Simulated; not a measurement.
Rutile MnO2, magnetic moment

Reference value: 2.35 μB (measured, 10 K, site moment of the metal atom; as tabulated in Mahajan et al. (2021), arXiv:2106.00520).

### Question
What do LDA, BLYP, PBE, r²SCAN, B3LYP (VWN-RPA form), PBE0, Hartree–Fock give, and how far is each from the reference?

### Answer

| level (code) | value (μB) | cell (Å³/atom) | difference (μB) |
|---|---|---|---|
| LDA | 1.95 | 8.69 | -0.40 |
| BLYP | 2.20 | 9.26 | -0.15 |
| PBE | 2.23 | 9.37 | -0.12 |
| r²SCAN | 2.40 | 9.16 | +0.05 |
| B3LYP (VWN-RPA form) | 2.49 | 9.26 | +0.14 |
| PBE0 | 2.52 | 9.08 | +0.17 |
| Hartree–Fock | 2.83 | 9.05 | +0.48 |

Nearest by the printed values: r²SCAN (+0.05 μB). PBE (-0.12 μB), B3LYP (VWN-RPA form) (+0.14 μB), BLYP (-0.15 μB) and PBE0 (+0.17 μB) follow, too close to one another to rank. Farthest off: Hartree–Fock (+0.48 μB). Within 0.2 μB: BLYP, PBE, r²SCAN, B3LYP (VWN-RPA form), PBE0. The least costly first-principles kind among them: DFT without exact exchange (BLYP, PBE, r²SCAN).

Computed moments are spin moments: for ferromagnetic elements the cell's total per atom, else within a sphere about the site, so that they shift with the sphere's radius and small differences from the measured moment mean little; measured ones can hold an orbital part. The real magnetic order is a spiral; the runs used a collinear antiferromagnetic one, and other orders were not compared. Spin-polarised runs: LDA (opposed moments), BLYP (opposed moments), PBE (opposed moments), r²SCAN (opposed moments), B3LYP (VWN-RPA form) (opposed moments), PBE0 (opposed moments), Hartree–Fock (opposed moments). Values are at the level's own equilibrium cell; BLYP at the measured cell (atoms relaxed with PBEsol); B3LYP (VWN-RPA form) at the measured cell (atoms relaxed with PBEsol). Cutoffs and k meshes differ between the levels. The program's density-functional and Hartree–Fock values are scalar-relativistic unless marked +SOC, with PAW data made under PBE.

Differences are worked out from the printed values.

The program is a first-principles code.
